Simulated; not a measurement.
# Si₂NH (singlet): from Hartree-Fock to the top rungs at a displaced geometry (v2), cc-pVDZ

How much of the correlation energy of Si₂NH (singlet) does each wave-function method recover here?

Method: cc-pVDZ, core rule «outside noble gas», up to 11 orbitals frozen; program: unnamed code, Gaussian basis.

To be run: UHF; CCSD(T) on RHF; CCSD(T) on UHF; BCCD(T) on RHF; CISD; CCSDT(Q) on RHF; CCSDT(Q) on UHF; CASSCF and MRCISD+Q, 8 electrons in 8 orbitals; CASSCF and NEVPT4(SD), 8 electrons in 8 orbitals; CASSCF and NEVPT2, 8 electrons in 8 orbitals.

17 further runs of the same task are left out: 7 that didn't finish, 10 set aside as unsound or not needed.

**1. What is computed**

The geometry is a PBE0/def2-TZVP stationary point (not a proven minimum) with its atoms shifted at random (size 0.100 Å).

4 atoms, charge 0, spin multiplicity 1.

Atoms are counted from 1 here; the program's logs count them from 0.

Bond lengths: N1–Si2 1.574 Å, Si2–Si3 2.354 Å, Si3–H4 1.471 Å. Angles: N1–Si2–Si3 166.4°, Si2–Si3–H4 84.9°.

In the tables R marks a restricted determinant and U an unrestricted one; 'frontier' is the active space of 8 electrons in 8 orbitals; energies count from the table's Hartree-Fock row.

**2. UHF**

The input, in.yaml:

```yaml
crystal:
  periodic: [false, false, false]
  atoms:
    - {symbol: N, position_ang: [0.099942, -0.050852, 2.208445]}
    - {symbol: Si, position_ang: [-0.064933, 0.101317, 0.650520]}
    - {symbol: Si, position_ang: [0.011688, -0.124215, -1.690960]}
    - {symbol: H, position_ang: [0.094796, 1.344695, -1.698259]}
basis:
  gaussian: {orbitals: cc-pVDZ}
magnetization: {spin_polarized: true, initial_magnetization: 0}
hamiltonian: {xc: hf}
output: {orbitals: {seedname: orbitals}}
```

Run with:

```bash
$ dft run in.yaml --threads 1 --pin off --events-out ev --progress --plain --max-ram 2393MiB
```

The program printed:

```text
Functional definition: HF
  name "HF"
  cite "Fock, Z. Phys. 61, 126 (1930) doi:10.1007/BF01340294"
  parent pbe
  exchange = exact_x
  correlation = 0
549 factors; integrals over basis functions are off by at most 1.2e-3 eV
mean field evaluation 1: about -17207.4360 eV, gradient 3.8e1 eV
mean field evaluation 2: about -17207.4412 eV, gradient 3.8e1 eV
mean field evaluation 4: about -17216.1529 eV, gradient 5.4e0 eV
mean field evaluation 8: about -17216.6708 eV, gradient 3.0e-1 eV
mean field evaluation 16: about -17216.9207 eV, gradient 1.5e0 eV
mean field evaluation 32: about -17217.2372 eV, gradient 1.8e0 eV
mean field evaluation 64: about -17217.6694 eV, gradient 9.2e-2 eV
mean field evaluation 96: about -17217.5318 eV, gradient 1.1e0 eV
mean field evaluation 128: about -17217.4693 eV, gradient 1.2e0 eV
mean field evaluation 160: about -17217.0156 eV, gradient 4.3e-1 eV
mean field evaluation 192: about -17217.6822 eV, gradient 3.5e-1 eV
mean field evaluation 224: about -17212.3879 eV, gradient 5.4e0 eV
mean field evaluation 256: about -17212.6874 eV, gradient 1.1e1 eV
mean field evaluation 288: about -17213.7341 eV, gradient 3.9e0 eV
mean field evaluation 320: about -17213.1567 eV, gradient 2.3e0 eV
mean field evaluation 352: about -17216.6637 eV, gradient 3.0e-1 eV
mean field evaluation 384: about -17216.4293 eV, gradient 1.2e0 eV
mean field evaluation 416: about -17217.6834 eV, gradient 1.3e0 eV
mean field -17217.73469891 eV, -632.7400795852 hartree, gradient 1.6e-5 eV, S^2 1.364294; 13 other end points of the search recorded, 0 dependent functions left out
reference -17217.73469891 eV, -632.7400795852 hartree; 18, 18 occupied and 37, 37 virtual orbitals, 549 factors
Total energy: -17217.73469891 eV, -632.7400795852 hartree
```

It took 4.4 s on 1 thread of Arm Neoverse V2, shared host.

From the report: ⟨S²⟩ of the determinant 1.364 (pure singlet: 0.00). The determinant is far from a pure spin state, so its energy mixes those of several spin states (harmless only where they are near-degenerate, as at dissociation).

The unrestricted solution breaks the spin symmetry, so the restricted determinant is unstable here.

**3. CCSD(T) on RHF**

in.yaml, as its differences from that of step 2:

```diff
@@ -9,4 +9,3 @@
   gaussian: {orbitals: cc-pVDZ}
-magnetization: {spin_polarized: true, initial_magnetization: 0}
-hamiltonian: {xc: hf}
-output: {orbitals: {seedname: orbitals}}
+magnetization: {spin_polarized: false}
+correlation: {method: ccsd_t, electrons: outside_noble_gas}
```

Same command.

The program printed (excerpt; [...] marks lines left out):

```text
Functional definition: HF
  name "HF"
  cite "Fock, Z. Phys. 61, 126 (1930) doi:10.1007/BF01340294"
  parent pbe
[...]
549 factors; integrals over basis functions are off by at most 1.2e-3 eV
[...]
mean field -17216.68254411 eV, -632.7014136096 hartree, gradient 8.3e-6 eV, S^2 0.000000; 2 other end points of the search recorded, 0 dependent functions left out; unrestricted orbitals would lower it
[...]
unrestricted determinant -17217.73469891 eV, -632.7400795852 hartree, S^2 1.3643
11 core orbitals not correlated: weight in the atoms' cores, before any rotation towards them, 1.000 or more for the frozen orbitals, at most 0.000 for the correlated occupied ones
reference -17216.68254411 eV, -632.7014136096 hartree; 7, 7 occupied and 37, 37 virtual orbitals, 549 factors
second order -9.99053704 eV of doubles, -0.00000000 eV of singles
cycle   1  -9.49134287 eV  change    5.0e-1 eV  update   2.1e-1
[...]
cycle  18  -10.45897978 eV  change   -3.3e-6 eV  update   3.5e-6
perturbative correction -0.69700431 eV, -0.0256144359 hartree
Total energy: -17227.83852821 eV, -633.1113884632 hartree
```

Run time: 4.9 s. Hardware: 1 thread of Arm Neoverse V2, shared host.

From the report: correlation -11.1560 eV; T1 0.040; largest double amplitude 0.09.

**4. CCSD(T) on UHF**

in.yaml, as its differences from that of step 3:

```diff
@@ -9,3 +9,3 @@
   gaussian: {orbitals: cc-pVDZ}
-magnetization: {spin_polarized: false}
+magnetization: {spin_polarized: true, initial_magnetization: 0}
 correlation: {method: ccsd_t, electrons: outside_noble_gas}
```

Launched as before.

The program printed (excerpt; [...] marks lines left out):

```text
Functional definition: HF
  name "HF"
  cite "Fock, Z. Phys. 61, 126 (1930) doi:10.1007/BF01340294"
  parent pbe
[...]
549 factors; integrals over basis functions are off by at most 1.2e-3 eV
[...]
mean field -17217.73469891 eV, -632.7400795852 hartree, gradient 3.7e-6 eV, S^2 1.364294; 16 other end points of the search recorded, 0 dependent functions left out
determinant -17217.73469891 eV, -632.7400795852 hartree, with singles and doubles -17226.96000144 eV, -633.0791032001 hartree
determinant -17217.02340972 eV, -632.7139401895 hartree, with singles and doubles -17226.00229478 eV, -633.0439081294 hartree
determinant -17216.68254411 eV, -632.7014136096 hartree, with singles and doubles -17227.14098639 eV, -633.0857542742 hartree
11 core orbitals not correlated: weight in the atoms' cores, before any rotation towards them, 1.000 or more for the frozen orbitals, at most 0.000 for the correlated occupied ones
reference -17217.73469891 eV, -632.7400795852 hartree; 7, 7 occupied and 37, 37 virtual orbitals, 549 factors
second order -7.31446632 eV of doubles, -0.00000000 eV of singles
cycle   1  -9.23528004 eV  change   -1.0e-2 eV  update   1.8e-2
[...]
cycle  18  -9.36245266 eV  change   -1.4e-5 eV  update   5.7e-6
perturbative correction -0.56580716 eV, -0.0207930295 hartree
WARN: the results are in doubt because among natural orbitals full CI differs from the method by -0.084 eV
Total energy: -17227.66295873 eV, -633.1049364040 hartree
In doubt: among natural orbitals full CI differs from the method by -0.084 eV
```

Run time: 15 s. Hardware: 1 thread of Arm Neoverse V2, shared host.

From the report: ⟨S²⟩ of the determinant 1.364 (pure singlet: 0.00); correlation -9.9283 eV; T1 0.110; largest double amplitude 0.09. The determinant is far from a pure spin state, so its energy mixes those of several spin states (harmless only where they are near-degenerate, as at dissociation). Mind the lines of doubt at the end of the log.

**5. BCCD(T) on RHF**

in.yaml, as its differences from that of step 4:

```diff
@@ -9,3 +9,3 @@
   gaussian: {orbitals: cc-pVDZ}
-magnetization: {spin_polarized: true, initial_magnetization: 0}
-correlation: {method: ccsd_t, electrons: outside_noble_gas}
+magnetization: {spin_polarized: false}
+correlation: {method: bccd_t, electrons: outside_noble_gas}
```

The command is unchanged.

The program printed (excerpt; [...] marks lines left out):

```text
Functional definition: HF
  name "HF"
  cite "Fock, Z. Phys. 61, 126 (1930) doi:10.1007/BF01340294"
  parent pbe
[...]
549 factors; integrals over basis functions are off by at most 1.2e-3 eV
[...]
mean field -17216.68254411 eV, -632.7014136096 hartree, gradient 8.3e-6 eV, S^2 0.000000; 2 other end points of the search recorded, 0 dependent functions left out; unrestricted orbitals would lower it
[...]
unrestricted determinant -17217.73469891 eV, -632.7400795852 hartree, S^2 1.3643
11 core orbitals not correlated: weight in the atoms' cores, before any rotation towards them, 1.000 or more for the frozen orbitals, at most 0.000 for the correlated occupied ones
reference -17216.68254411 eV, -632.7014136096 hartree; 7, 7 occupied and 37, 37 virtual orbitals, 549 factors
second order -9.99053704 eV of doubles, -0.00000000 eV of singles
cycle   1  -9.46460316 eV  change    5.3e-1 eV  update   2.1e-1
[...]
cycle  18  -10.36081404 eV  change    3.5e-6 eV  update   6.0e-6
perturbative correction -0.80358539 eV, -0.0295312186 hartree
Total energy: -17227.84694355 eV, -633.1116977214 hartree
```

Run time: 5.5 s. Hardware: 1 thread of Arm Neoverse V2, shared host.

From the report: correlation -11.1644 eV; largest double amplitude 0.09.

**6. CISD**

in.yaml, as its differences from that of step 5:

```diff
@@ -9,3 +9,2 @@
   gaussian: {orbitals: cc-pVDZ}
-magnetization: {spin_polarized: false}
-correlation: {method: bccd_t, electrons: outside_noble_gas}
+correlation: {active_space: {ras: {orbitals: [7, 0, 37], electrons: 14, max_holes: 2, max_particles: 2}, fixed_orbitals: true}}
```

The command is unchanged.

The program printed:

```text
Functional definition: HF
  name "HF"
  cite "Fock, Z. Phys. 61, 126 (1930) doi:10.1007/BF01340294"
  parent pbe
  exchange = exact_x
  correlation = 0
549 factors; integrals over basis functions are off by at most 1.2e-3 eV
mean field evaluation 1: about -17207.4360 eV, gradient 5.4e1 eV
mean field evaluation 2: about -17207.4412 eV, gradient 5.4e1 eV
mean field evaluation 4: about -17216.1529 eV, gradient 7.6e0 eV
mean field evaluation 8: about -17216.6708 eV, gradient 4.2e-1 eV
mean field evaluation 16: about -17210.2640 eV, gradient 1.6e1 eV
mean field evaluation 32: about -17216.6786 eV, gradient 3.0e-1 eV
mean field -17216.68254411 eV, -632.7014136096 hartree, gradient 8.3e-6 eV, S^2 0.000000; 2 other end points of the search recorded, 0 dependent functions left out
reference -17216.68254411 eV, -632.7014136096 hartree; 18, 18 occupied and 37, 37 virtual orbitals, 549 factors
state -17225.65935707 eV, -633.0313054009 hartree
Total energy: -17225.65935707 eV, -633.0313054009 hartree
```

Run time: 1.9 s. Hardware: 1 thread of Arm Neoverse V2, shared host.

From the report: 95,572 determinants.

**7. CCSDT(Q) on RHF**

in.yaml, as its differences from that of step 6:

```diff
@@ -9,2 +9,3 @@
   gaussian: {orbitals: cc-pVDZ}
-correlation: {active_space: {ras: {orbitals: [7, 0, 37], electrons: 14, max_holes: 2, max_particles: 2}, fixed_orbitals: true}}
+magnetization: {spin_polarized: false}
+correlation: {method: ccsdt_q, electrons: outside_noble_gas}
```

The command is unchanged.

The program printed (excerpt; [...] marks lines left out):

```text
Functional definition: HF
  name "HF"
  cite "Fock, Z. Phys. 61, 126 (1930) doi:10.1007/BF01340294"
  parent pbe
[...]
1044 factors; integrals over basis functions are off by at most 1.8e-7 eV
[...]
mean field -17216.68264365 eV, -632.7014172676 hartree, gradient 8.9e-6 eV, S^2 0.000000; 2 other end points of the search recorded, 0 dependent functions left out; unrestricted orbitals would lower it
[...]
unrestricted determinant -17217.73479922 eV, -632.7400832717 hartree, S^2 1.3643
11 core orbitals not correlated: weight in the atoms' cores, before any rotation towards them, 1.000 or more for the frozen orbitals, at most 0.000 for the correlated occupied ones
reference -17216.68264365 eV, -632.7014172676 hartree; 7, 7 occupied and 37, 37 virtual orbitals, 1044 factors
second order -9.99056320 eV of doubles, -0.00000000 eV of singles
cycle   1  -9.49134275 eV  change    5.0e-1 eV  update   2.3e-1
[...]
cycle  29  -11.17298417 eV  change   -1.2e-6 eV  update   5.4e-7
perturbative correction -0.13725848 eV, -0.0050441561 hartree
Total energy: -17227.99288631 eV, -633.1170610188 hartree
```

Run time: 44 s. Hardware: 1 thread of Arm Neoverse V2, shared host; peak memory 0.41 GiB.

From the report: correlation -11.3102 eV; T1 0.043; largest double amplitude 0.13.

[end of part 1 of 2]
